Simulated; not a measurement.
**Enthalpy of formation of some main-group oxides**

Method: LDA (unnamed code, PAW). References are measured values at room or unstated temperature, uncorrected unless marked, so that the deviations hold thermal and zero-point effects besides the level's error.

Values in eV/atom.

```json
[
 {"solid": "NaIO3 (Pnma, No. 62)", "reference": "-0.999", "LDA": "-1.149", "deviation (eV/atom)": "-0.150"},
 {"solid": "stishovite (SiO2)", "reference": "-3.029", "LDA": "-3.118", "deviation (eV/atom)": "-0.089"},
 {"solid": "rutile PbO2", "reference": "-0.948", "LDA": "-1.104", "deviation (eV/atom)": "-0.156"},
 {"solid": "MgCO3 (R-3c, No. 167)", "reference": "-2.303", "LDA": "-2.365", "deviation (eV/atom)": "-0.062"},
 {"solid": "rock-salt SrO", "reference": "-3.068", "LDA": "-3.080", "deviation (eV/atom)": "-0.012"},
 {"solid": "BiOCl (P4/nmm, No. 129)", "reference": "-1.268", "LDA": "-1.542", "deviation (eV/atom)": "-0.274"},
 {"solid": "AlOOH (Pnma, No. 62)", "reference": "-2.591", "LDA": "-2.677", "deviation (eV/atom)": "-0.086"},
 {"solid": "rock-salt BaO", "reference": "-2.841", "LDA": "-2.833", "deviation (eV/atom)": "+0.008"},
 {"solid": "CdCO3 (R-3c, No. 167)", "reference": "-1.556", "LDA": "-1.612", "deviation (eV/atom)": "-0.056"}
]
```

Over these 9 solids the mean deviation is -0.097 eV/atom, the mean absolute deviation 0.099 eV/atom (median 0.086 eV/atom), and the worst case BiOCl (P4/nmm, No. 129) at -0.274 eV/atom; the value is below the reference in 8 of 9 cases.

Spin–orbit coupling is left out, also for the solids with elements from indium on (NaIO3, rutile PbO2, BiOCl, rock-salt BaO); its size isn't shown.

Formation is from the elements' reference phases, gases as molecules.

Differences are worked out from the printed values.

The solid named is at each level's own relaxed cell; a reference phase can be a single point on another level's cell. Caveats: the relaxation could not lower the start's symmetry, so the cell can be a saddle point above a distorted one (NaIO3). The unnamed code's density-functional and Hartree–Fock values are scalar-relativistic unless marked +SOC, with PAW data made under PBE.

Not in this set, of the main-group oxides with a reference value in our tables and a result at some level: 35 for a reference of another kind, counted apart; 20 for no value at LDA (not run, a failed fit, an unstable or unbound cell, or a value held back for tests); 1 for a run that failed a test (LDA). These can be a level's best or worst cases. At least 46 more with a reference value are held back for tests. Solids without a released value at any level aren't counted. Sums of energies from LAMMPS, tight-binding programs and other DFT programs aren't taken. Molecular crystals and most layered ones are counted apart; BiOCl, which is layered, is in this set.

References as tabulated in the CRC Handbook; Holland et al. (2018), doi:10.1093/petrology/egy048; Friedrich et al. (2018), arXiv:1811.08952.
